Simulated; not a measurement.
Problem. Sn (diamond, Fd-3m) is relaxed with r²SCAN+D4 (plane waves, PAW). What lattice parameters of the conventional cell result?

Solution. a = 6.543 Å.

Measured, for comparison: gap (eV) 0.00 [temperature not stated; as given in arXiv:1807.05623] against 0.00 (no spin–orbit coupling); a (Å) 6.477 [static lattice; 0 K; as given in Daniel Mejia-Rodriguez, S. B. Trickey, Physical review. B. (2018), arXiv:1807.09216] against 6.543. The calculation is for a static lattice.

This is a known low-temperature phase of the composition, computed here at zero pressure and temperature. Symmetry was held in the r²SCAN+D4 relaxation; its stability against distortions is not shown here. The pairwise dispersion correction was not fitted to metals. Scalar-relativistic: spin–orbit coupling is off unless named, which matters more the heavier the elements.

Potentials: the later of the program's two PAW sets.
